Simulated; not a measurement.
# BSiNH (sextet): one geometry, many settings

What do other methods and options give for BSiNH (sextet) at this geometry, and how long do they take?

The runs use an electronic-structure code, Gaussian basis; the settings change from run to run.

20 further runs of the same task are left out: 9 that didn't finish, 11 set aside as unsound or not needed.

### Step 1. The system

The geometry is a PBE0/def2-TZVP stationary point (not a proven minimum) of the parent state, kept for this charge and spin.

4 atoms, charge 0, spin multiplicity 6.

Atoms are counted from 1 here; the program's logs count them from 0.

Bond lengths: N1–B2 1.336 Å, N1–Si3 1.777 Å, B2–Si3 2.063 Å, B2–H4 1.181 Å. Angles: B2–N1–Si3 81.7°, N1–B2–Si3 58.5°, N1–B2–H4 153.5°, Si3–B2–H4 148.1°, N1–Si3–B2 39.9°.

### Step 2. CCSD(T) on UHF/cc-pVDZ

Contents of in.yaml:

```yaml
crystal:
  periodic: [false, false, false]
  atoms:
    - {symbol: N, position_ang: [0.000000, -0.759800, 0.665432]}
    - {symbol: B, position_ang: [0.000000, 0.473968, 1.177819]}
    - {symbol: Si, position_ang: [0.000000, 0.151704, -0.859531]}
    - {symbol: H, position_ang: [0.000000, 1.247631, 2.069996]}
basis:
  gaussian: {orbitals: cc-pVDZ}
magnetization: {spin_polarized: true, initial_magnetization: 5}
correlation: {method: ccsd_t, electrons: outside_noble_gas}
scf: {lower_state_search: off}
```

Started as:

```bash
$ dft run in.yaml --threads 1 --pin off --events-out ev --progress --plain --max-ram 2393MiB
```

What it wrote (excerpt; [...] marks lines left out):

```text
Functional definition: HF
  name "HF"
  cite "Fock, Z. Phys. 61, 126 (1930) doi:10.1007/BF01340294"
  parent pbe
[...]
496 factors; integrals over basis functions are off by at most 7.4e-4 eV
[...]
mean field -10023.17154203 eV, -368.3447602198 hartree, gradient 5.6e-6 eV, S^2 8.781459; 0 other end points of the search recorded, 0 dependent functions left out
7 core orbitals not correlated: weight in the atoms' cores, before any rotation towards them, 1.000 or more for the frozen orbitals, at most 0.000 for the correlated occupied ones
reference -10023.17154203 eV, -368.3447602198 hartree; 9, 4 occupied and 35, 40 virtual orbitals, 496 factors
second order -6.30692982 eV of doubles, -0.00000000 eV of singles
cycle   1  -6.89531070 eV  change   -5.9e-1 eV  update   7.9e-2
[...]
cycle  12  -7.26497627 eV  change    4.8e-6 eV  update   1.2e-5
perturbative correction -0.26038104 eV, -0.0095688266 hartree
Total energy: -10030.69689933 eV, -368.6213119999 hartree
Checks for a lower state left out: stability, starts, cluster_reference, orbital_swaps, neighbouring_geometries, increment
```

It took 1.1 s on 1 thread of Arm Neoverse V2, shared host.

From the report: ⟨S²⟩ of the determinant 8.781 (pure sextet: 8.75); correlation -7.5254 eV; T1 0.025; largest double amplitude 0.04.

### Step 3. MP2 on UHF/cc-pVDZ

in.yaml, as its differences from that of step 2:

```diff
@@ -10,3 +10,2 @@
 magnetization: {spin_polarized: true, initial_magnetization: 5}
-correlation: {method: ccsd_t, electrons: outside_noble_gas}
-scf: {lower_state_search: off}
+correlation: {method: mp2, electrons: outside_noble_gas}
```

Launched as before.

What it wrote (excerpt; [...] marks lines left out):

```text
Functional definition: HF
  name "HF"
  cite "Fock, Z. Phys. 61, 126 (1930) doi:10.1007/BF01340294"
  parent pbe
[...]
496 factors; integrals over basis functions are off by at most 7.4e-4 eV
[...]
mean field -10023.17154203 eV, -368.3447602198 hartree, gradient 5.6e-6 eV, S^2 8.781459; 9 other end points of the search recorded, 0 dependent functions left out
7 core orbitals not correlated: weight in the atoms' cores, before any rotation towards them, 1.000 or more for the frozen orbitals, at most 0.000 for the correlated occupied ones
reference -10023.17154203 eV, -368.3447602198 hartree; 9, 4 occupied and 35, 40 virtual orbitals, 496 factors
second order -6.30692982 eV of doubles, -0.00000000 eV of singles
Total energy: -10029.47847184 eV, -368.5765356155 hartree
```

Wall time 1.4 s (1 thread of Arm Neoverse V2, shared host).

From the report: ⟨S²⟩ of the determinant 8.781 (pure sextet: 8.75).

### Step 4. MP2 on UHF/cc-pVDZ

in.yaml, as its differences from that of step 3:

```diff
@@ -10,2 +10,2 @@
 magnetization: {spin_polarized: true, initial_magnetization: 5}
-correlation: {method: mp2, electrons: outside_noble_gas}
+correlation: {method: mp2, electrons: valence}
```

Same command.

What it wrote (excerpt; [...] marks lines left out):

```text
Functional definition: HF
  name "HF"
  cite "Fock, Z. Phys. 61, 126 (1930) doi:10.1007/BF01340294"
  parent pbe
[...]
496 factors; integrals over basis functions are off by at most 7.4e-4 eV
[...]
mean field -10023.17154203 eV, -368.3447602198 hartree, gradient 5.6e-6 eV, S^2 8.781459; 9 other end points of the search recorded, 0 dependent functions left out
7 core orbitals not correlated: weight in the atoms' cores, before any rotation towards them, 1.000 or more for the frozen orbitals, at most 0.000 for the correlated occupied ones
reference -10023.17154203 eV, -368.3447602198 hartree; 9, 4 occupied and 35, 40 virtual orbitals, 496 factors
second order -6.30692982 eV of doubles, -0.00000000 eV of singles
Total energy: -10029.47847184 eV, -368.5765356155 hartree
```

It took 1.4 s on 1 thread of Arm Neoverse V2, shared host.

From the report: ⟨S²⟩ of the determinant 8.781 (pure sextet: 8.75).

### Step 5. CCSDT(Q)/B/STO-3G

in.yaml, as its differences from that of step 4:

```diff
@@ -8,4 +8,5 @@
 basis:
-  gaussian: {orbitals: cc-pVDZ}
-magnetization: {spin_polarized: true, initial_magnetization: 5}
-correlation: {method: mp2, electrons: valence}
+  gaussian: {orbitals: STO-3G, fitting: {mean_field: def2-universal-jkfit}}
+magnetization: {spin_polarized: false, initial_magnetization: 5}
+hamiltonian: {xc: {name: PBE0}}
+correlation: {method: ccsdt_q_b, electrons: outside_noble_gas}
```

Same command.

What it wrote (excerpt; [...] marks lines left out):

```text
Functional definition: PBE0
  name "PBE0"
  cite "Adamo & Barone, J. Chem. Phys. 110, 6158 (1999) doi:10.1063/1.478522"
  cite "Perdew, Burke & Ernzerhof, Phys. Rev. Lett. 77, 3865 (1996) doi:10.1103/PhysRevLett.77.3865"
  parent pbe
[...]
298 factors; integrals over basis functions are off by at most 7.5e-3 eV
[...]
mean field -9922.78293383 eV, -364.6555469146 hartree, gradient 8.0e-6 eV, S^2 8.750000; 0 other end points of the search recorded, 0 dependent functions left out
7 core orbitals not correlated: weight in the atoms' cores, before any rotation towards them, 0.999 or more for the frozen orbitals, at most 0.000 for the correlated occupied ones
reference -9903.09409657 eV, -363.9319954906 hartree; 9, 4 occupied and 4, 9 virtual orbitals, 298 factors
second order -1.93563819 eV of doubles, -0.18325497 eV of singles
cycle   1  -2.55539487 eV  change   -4.3e-1 eV  update   7.0e-2
[...]
cycle  24  -2.97089551 eV  change    7.0e-7 eV  update   7.7e-7
perturbative correction -0.00155443 eV, -0.0000571243 hartree
Total energy: -9906.06654652 eV, -364.0412310114 hartree
```

Wall time 1.2 s (1 thread of Arm Neoverse V2, shared host).

From the report: correlation -2.9724 eV; T1 0.020; largest double amplitude 0.09. The orbitals are Kohn-Sham ones, so correlation energy and T1 don't compare with those on Hartree-Fock orbitals.

### Step 6. CCSDT on UHF/STO-3G

Contents of in.yaml:

```yaml
crystal:
  periodic: [false, false, false]
  atoms:
    - {symbol: N, position_ang: [0.000000, -0.759800, 0.665432]}
    - {symbol: B, position_ang: [0.000000, 0.473968, 1.177819]}
    - {symbol: Si, position_ang: [0.000000, 0.151704, -0.859531]}
    - {symbol: H, position_ang: [0.000000, 1.247631, 2.069996]}
basis:
  gaussian: {orbitals: STO-3G}
magnetization: {spin_polarized: true, initial_magnetization: 5}
correlation: {method: ccsdt, electrons: outside_noble_gas}
accuracy: high
```

Same command.

What it wrote (excerpt; [...] marks lines left out):

```text
Functional definition: HF
  name "HF"
  cite "Fock, Z. Phys. 61, 126 (1930) doi:10.1007/BF01340294"
  parent pbe
[...]
364 factors; integrals over basis functions are off by at most 1.5e-8 eV
[...]
mean field -9903.48996299 eV, -363.9465433133 hartree, gradient 2.2e-8 eV, S^2 8.780432; 3 other end points of the search recorded, 0 dependent functions left out
determinant -9903.48996299 eV, -363.9465433133 hartree, with singles and doubles -9906.02830699 eV, -364.0398257348 hartree
determinant -9901.73402091 eV, -363.8820136319 hartree, with singles and doubles -9904.10014920 eV, -363.9689672429 hartree
determinant -9901.38685165 eV, -363.8692553972 hartree, with singles and doubles -9903.98156925 eV, -363.9646095103 hartree
determinant -9900.56793124 eV, -363.8391606269 hartree, with singles and doubles -9903.31348334 eV, -363.9400578059 hartree
7 core orbitals not correlated: weight in the atoms' cores, before any rotation towards them, 1.000 or more for the frozen orbitals, at most 0.000 for the correlated occupied ones
reference -9903.48996299 eV, -363.9465433133 hartree; 9, 4 occupied and 4, 9 virtual orbitals, 364 factors
second order -1.68762318 eV of doubles, -0.00000000 eV of singles
cycle   1  -2.14566434 eV  change   -4.6e-1 eV  update   7.3e-2
[...]
cycle  41  -2.61906352 eV  change  -4.5e-10 eV  update  6.2e-10
Total energy: -9906.10902651 eV, -364.0427921223 hartree
```

Run time: 0.96 s. Hardware: 1 thread of Arm Neoverse V2, shared host.

From the report: ⟨S²⟩ of the determinant 8.780 (pure sextet: 8.75); correlation -2.6191 eV; T1 0.017; largest double amplitude 0.10.

### Step 7. CCSD(T) on UHF/6-31G

in.yaml, as its differences from that of step 6:

```diff
@@ -8,5 +8,5 @@
 basis:
-  gaussian: {orbitals: STO-3G}
+  gaussian: {orbitals: 6-31G, point_charges: [{charge: -1.00, position_ang: [3.788, -0.791, -0.602]}]}
 magnetization: {spin_polarized: true, initial_magnetization: 5}
-correlation: {method: ccsdt, electrons: outside_noble_gas}
+correlation: {method: ccsd_t, electrons: outside_noble_gas}
 accuracy: high
```

Launched as before.

What it wrote (excerpt; [...] marks lines left out):

```text
Functional definition: HF
  name "HF"
  cite "Fock, Z. Phys. 61, 126 (1930) doi:10.1007/BF01340294"
  parent pbe
[...]
796 factors; integrals over basis functions are off by at most 3.5e-9 eV
[...]
mean field -10020.84660830 eV, -368.2593204813 hartree, gradient 2.2e-8 eV, S^2 8.783961; 6 other end points of the search recorded, 0 dependent functions left out
determinant -10020.84660830 eV, -368.2593204813 hartree, with singles and doubles -10025.20147642 eV, -368.4193589329 hartree
determinant -10020.25506453 eV, -368.2375816488 hartree, with singles and doubles -10024.50371770 eV, -368.3937167729 hartree
determinant -10019.12480578 eV, -368.1960454058 hartree, with singles and doubles -10023.59982896 eV, -368.3604994743 hartree
determinant -10018.90247955 eV, -368.1878750674 hartree, with singles and doubles -10023.40525947 eV, -368.3533491774 hartree
7 core orbitals not correlated: weight in the atoms' cores, before any rotation towards them, 1.000 or more for the frozen orbitals, at most 0.000 for the correlated occupied ones
reference -10020.84660830 eV, -368.2593204813 hartree; 9, 4 occupied and 17, 22 virtual orbitals, 796 factors
second order -3.56090302 eV of doubles, -0.00000000 eV of singles
cycle   1  -4.35514595 eV  change   -2.8e-4 eV  update   2.0e-3
[...]
cycle  35  -4.35705436 eV  change   2.7e-10 eV  update   1.4e-9
perturbative correction -0.12488884 eV, -0.0045895802 hartree
Total energy: -10025.32855150 eV, -368.4240288559 hartree
```

It took 2.7 s on 1 thread of Arm Neoverse V2, shared host.

From the report: ⟨S²⟩ of the determinant 8.784 (pure sextet: 8.75); correlation -4.4819 eV; T1 0.019; largest double amplitude 0.04.

### Step 8. MP2 on ROHF/cc-pVDZ

Contents of in.yaml:

```yaml
crystal:
  periodic: [false, false, false]
  atoms:
    - {symbol: N, position_ang: [0.000000, -0.759800, 0.665432]}
    - {symbol: B, position_ang: [0.000000, 0.473968, 1.177819]}
    - {symbol: Si, position_ang: [0.000000, 0.151704, -0.859531]}
    - {symbol: H, position_ang: [0.000000, 1.247631, 2.069996]}
basis:
  gaussian: {orbitals: cc-pVDZ}
magnetization: {spin_polarized: false, initial_magnetization: 5}
hamiltonian: {pseudopotentials: {relativity: scalar}}
correlation: {method: mp2, electrons: outside_noble_gas}
```

Same command.

What it wrote (excerpt; [...] marks lines left out):

```text
Functional definition: HF
  name "HF"
  cite "Fock, Z. Phys. 61, 126 (1930) doi:10.1007/BF01340294"
  parent pbe
[...]
496 factors; integrals over basis functions are off by at most 7.4e-4 eV
[...]
mean field -10038.58008670 eV, -368.9110137922 hartree, gradient 2.9e-6 eV, S^2 8.750000; 9 other end points of the search recorded, 0 dependent functions left out
[...]
7 core orbitals not correlated: weight in the atoms' cores, before any rotation towards them, 1.000 or more for the frozen orbitals, at most 0.000 for the correlated occupied ones
reference -10038.58008670 eV, -368.9110137922 hartree; 9, 4 occupied and 35, 40 virtual orbitals, 496 factors
second order -6.46391025 eV of doubles, -0.15352086 eV of singles
Total energy: -10045.19751781 eV, -369.1541998999 hartree
Relativity: scalar
```

Wall time 2.2 s (1 thread of Arm Neoverse V2, shared host).

### Step 9. CCSD(T) on ROHF/def2-SVP

in.yaml, as its differences from that of step 8:

```diff
@@ -8,5 +8,4 @@
 basis:
-  gaussian: {orbitals: cc-pVDZ}
+  gaussian: {orbitals: def2-SVP, fitting: {mean_field: def2-universal-jkfit}}
 magnetization: {spin_polarized: false, initial_magnetization: 5}
-hamiltonian: {pseudopotentials: {relativity: scalar}}
-correlation: {method: mp2, electrons: outside_noble_gas}
+correlation: {method: ccsd_t, electrons: valence}
```

Same command.

What it wrote (excerpt; [...] marks lines left out):

```text
Functional definition: HF
  name "HF"
  cite "Fock, Z. Phys. 61, 126 (1930) doi:10.1007/BF01340294"
  parent pbe
[...]
298 factors; integrals over basis functions are off by at most 2.2e-1 eV
[...]
mean field -10018.44537390 eV, -368.1710767448 hartree, gradient 8.7e-6 eV, S^2 8.750000; 12 other end points of the search recorded, 0 dependent functions left out
[...]
determinant -10018.44537390 eV, -368.1710767448 hartree, with singles and doubles -10025.95476235 eV, -368.4470416802 hartree
determinant -10018.18941428 eV, -368.1616704023 hartree, with singles and doubles -10025.40977733 eV, -368.4270138502 hartree
determinant -10016.97905612 eV, -368.1171905603 hartree, with singles and doubles -10024.40530943 eV, -368.3901003357 hartree
determinant -10016.59766701 eV, -368.1031747687 hartree, with singles and doubles -10024.27871570 eV, -368.3854481018 hartree
determinant -10016.10371412 eV, -368.0850223351 hartree, with singles and doubles -10023.59913403 eV, -368.3604739359 hartree
determinant -10015.71275258 eV, -368.0706547635 hartree, with singles and doubles -10023.06161539 eV, -368.3407204903 hartree
determinant -10018.44537390 eV, -368.1710767448 hartree, with singles and doubles -10025.95644589 eV, -368.4471035490 hartree
determinant -10018.18941428 eV, -368.1616704023 hartree, with singles and doubles -10025.41091615 eV, -368.4270557010 hartree
7 core orbitals not correlated: weight in the atoms' cores, before any rotation towards them, 1.000 or more for the frozen orbitals, at most 0.000 for the correlated occupied ones
reference -10018.44537390 eV, -368.1710767448 hartree; 9, 4 occupied and 35, 40 virtual orbitals, 298 factors
second order -6.46296485 eV of doubles, -0.15167101 eV of singles
cycle   1  -7.51107051 eV  change    1.5e-6 eV  update   2.3e-6
perturbative correction -0.27167389 eV, -0.0099838314 hartree
Total energy: -10026.22811831 eV, -368.4570873264 hartree
```

It took 8 s on 1 thread of Arm Neoverse V2, shared host.

From the report: correlation -7.7827 eV; T1 0.032; largest double amplitude 0.04.

### Step 10. BCCD(T) on UHF/cc-pVDZ

in.yaml, as its differences from that of step 9:

```diff
@@ -8,4 +8,4 @@
 basis:
-  gaussian: {orbitals: def2-SVP, fitting: {mean_field: def2-universal-jkfit}}
-magnetization: {spin_polarized: false, initial_magnetization: 5}
-correlation: {method: ccsd_t, electrons: valence}
+  gaussian: {orbitals: cc-pVDZ}
+magnetization: {spin_polarized: true, initial_magnetization: 5}
+correlation: {method: bccd_t, electrons: outside_noble_gas}
```

Launched as before.

What it wrote (excerpt; [...] marks lines left out):

```text
Functional definition: HF
  name "HF"
  cite "Fock, Z. Phys. 61, 126 (1930) doi:10.1007/BF01340294"
  parent pbe
[...]
496 factors; integrals over basis functions are off by at most 7.4e-4 eV
[...]
mean field -10023.17154203 eV, -368.3447602198 hartree, gradient 5.6e-6 eV, S^2 8.781459; 14 other end points of the search recorded, 0 dependent functions left out
determinant -10023.17154203 eV, -368.3447602198 hartree, with singles and doubles -10030.43501874 eV, -368.6116880657 hartree
determinant -10022.87977315 eV, -368.3340379114 hartree, with singles and doubles -10029.89805657 eV, -368.5919550700 hartree
determinant -10021.64126133 eV, -368.2885234415 hartree, with singles and doubles -10028.81293401 eV, -368.5520775514 hartree
determinant -10021.25520454 eV, -368.2743361162 hartree, with singles and doubles -10028.69986718 eV, -368.5479224218 hartree
[...]
determinant -10019.70757231 eV, -368.2174616808 hartree, with singles and doubles -10027.14441218 eV, -368.4907605050 hartree
determinant -10023.17154203 eV, -368.3447602198 hartree, with singles and doubles -10030.43651318 eV, -368.6117429852 hartree
determinant -10022.87977315 eV, -368.3340379114 hartree, with singles and doubles -10029.89876336 eV, -368.5919810438 hartree
7 core orbitals not correlated: weight in the atoms' cores, before any rotation towards them, 1.000 or more for the frozen orbitals, at most 0.000 for the correlated occupied ones
reference -10023.17154203 eV, -368.3447602198 hartree; 9, 4 occupied and 35, 40 virtual orbitals, 496 factors
second order -6.30692982 eV of doubles, -0.00000000 eV of singles
cycle   1  -7.24824637 eV  change    1.7e-2 eV  update   1.2e-2
[...]
cycle  10  -7.24951518 eV  change    2.9e-6 eV  update   7.9e-6
perturbative correction -0.27614334 eV, -0.0101480806 hartree
Total energy: -10030.69720054 eV, -368.6213230692 hartree
```

It took 11 s on 1 thread of Arm Neoverse V2, shared host.

From the report: ⟨S²⟩ of the determinant 8.781 (pure sextet: 8.75); correlation -7.5257 eV; largest double amplitude 0.03.

### Step 11. All runs side by side

Where basis and cores are those of an earlier UCCSDT(Q)/cc-pVDZ run (-10030.7616 eV), and the state is the same kind, the miss against it is given.

```
                                       level         correlated  functions  energy (eV)  from UCCSDT(Q) (meV)    time
                      CCSD(T) on UHF/cc-pVDZ  outside noble gas         51  -10030.6969                  64.7   1.1 s
                          MP2 on UHF/cc-pVDZ  outside noble gas         51  -10029.4785                1283.1   1.4 s
                          MP2 on UHF/cc-pVDZ            valence         51  -10029.4785                1283.1   1.4 s
        CCSDT(Q)/B/STO-3G (on PBE0 orbitals)  outside noble gas         20   -9906.0665                         1.2 s
                         CCSDT on UHF/STO-3G  outside noble gas         20   -9906.1090                        0.96 s
CCSD(T) on UHF/6-31G (beside a point charge)  outside noble gas         33  -10025.3286                         2.7 s
        MP2 on ROHF/cc-pVDZ (relativity set)  outside noble gas         51  -10045.1975                         2.2 s
                    CCSD(T) on ROHF/def2-SVP            valence         51  -10026.2281                           8 s
                      BCCD(T) on UHF/cc-pVDZ  outside noble gas         51  -10030.6972                  64.4    11 s
```

### Step 12. Outcome

| quantity | value |
| --- | --- |
| runs | 9 |
| quickest | CCSDT on UHF/STO-3G, 0.96 s |
| slowest | BCCD(T) on UHF/cc-pVDZ, 11 s |

In words: Total energies in different bases, with other cores or another treatment of relativity can't be set against each other. BCCD(T) on UHF/cc-pVDZ took 11 times as long as CCSDT on UHF/STO-3G; the jobs differ in more than the method. Among the correlated runs with a miss given, it spans +64 to +1283 meV.
